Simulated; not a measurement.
# AlP+ (doublet): trial inputs and their diagnosis

2 inputs are run for AlP+ (doublet) as typed; the log has to tell whether the result can be used and what must change.

Method: the settings change from run to run; program: unnamed code, Gaussian basis.

9 further runs of the same task are left out: 3 that didn't finish, 6 set aside as unsound or not needed. Runs told in other sessions of the task aren't counted.

**1. The system**

The geometry is a PBE0/def2-TZVP stationary point (not a proven minimum) of the parent state, kept for this charge and spin.

2 atoms, charge 1, spin multiplicity 2.

Atoms are counted from 1 here; the program's logs count them from 0.

Bond lengths: Al1–P2 2.073 Å.

Geometry (Å):

```xyz
2
AlP
Al    0.0000    0.0000    0.0000
P     0.0000    0.0000    2.0726
```

**2. Try 1**

Contents of in.yaml:

```yaml
crystal:
  periodic: [false, false, false]
  atoms:
    - {symbol: Al, position_ang: [0.000000, 0.000000, 0.000000]}
    - {symbol: P, position_ang: [0.000000, 0.000000, 2.072600]}
basis:
  gaussian: {orbitals: 6-31G, fitting: {mean_field: def2-universal-jkfit}}
total_charge: 1
magnetization: {spin_polarized: false, initial_magnetization: 1}
correlation: {active_space: {window: {electrons: 3, orbitals: 3}, states: [{multiplicity: 2, weights: [1, 1]}], root: 5}}
```

Started as:

```sh
$ dft run in.yaml --threads 1 --pin off --events-out ev --progress --plain --max-ram 2393MiB
```

Log:

```text
Error: the active space averages no state 5, counted from zero
```

Wall time 0.03 s (1 thread of Arm Neoverse N1, shared host).

What is wrong: The run was refused. The root asked for lies beyond the states averaged. To mend it, average more states or name a lower root.

**3. Try 2**

Contents of in.yaml:

```yaml
crystal:
  periodic: [false, false, false]
  atoms:
    - {symbol: Al, position_ang: [0.000000, 0.000000, 0.000000]}
    - {symbol: P, position_ang: [0.000000, 0.000000, 2.072600]}
basis:
  gaussian: {orbitals: 6-31G}
total_charge: 1
magnetization: {spin_polarized: false, initial_magnetization: 1}
correlation: {method: fic_nevpt4_sd, electrons: outside_noble_gas, active_space: {window: {electrons: 3, orbitals: 2}, states: [{multiplicity: 2, weights: [1, 1, 1]}]}}
```

Launched as before.

Log:

```text
Functional definition: HF
  name "HF"
  cite "Fock, Z. Phys. 61, 126 (1930) doi:10.1007/BF01340294"
  parent pbe
  exchange = exact_x
  correlation = 0
494 factors; integrals over basis functions are off by at most 8.7e-8 eV
mean field evaluation 1: about -15840.0959 eV, gradient 2.0e1 eV
mean field evaluation 2: about -15840.1007 eV, gradient 2.0e1 eV
mean field evaluation 4: about -15842.5942 eV, gradient 1.5e0 eV
mean field evaluation 8: about -15842.6895 eV, gradient 2.1e-3 eV
mean field evaluation 16: about -15842.5177 eV, gradient 1.6e-1 eV
mean field evaluation 32: about -15841.1097 eV, gradient 7.6e-2 eV
mean field evaluation 64: about -15842.6876 eV, gradient 1.3e-1 eV
mean field evaluation 96: about -15842.3561 eV, gradient 6.4e0 eV
mean field -15842.68954223 eV, -582.2081021163 hartree, gradient 5.1e-6 eV, S^2 0.750000; 12 other end points of the search recorded, 0 dependent functions left out
reference -15842.68954223 eV, -582.2081021163 hartree; 14, 13 occupied and 12, 13 virtual orbitals, 494 factors
Error: 3 states are sought, and the space of determinants holds 2 states of this symmetry and spin
```

It took 1.1 s on 1 thread of Arm Neoverse N1, shared host.

Diagnosis: The run stopped with an error. It says: «3 states are sought, and the space of determinants holds 2 states of this symmetry and spin». Cure: ask for fewer states or enlarge the space.

**4. How the runs ended**

| try | level | ended | cause | time |
| --- | --- | --- | --- | --- |
| 1 | CASSCF(3,3)/6-31G | refused | the root asked for lies beyond the states averaged | 0.03 s |
| 2 | NEVPT4(SD)(3,2)/6-31G | stopped by an error | 3 states are sought, and the space of determinants holds 2 states of this symmetry and spin | 1.1 s |

1 refused, 1 stopped by an error.
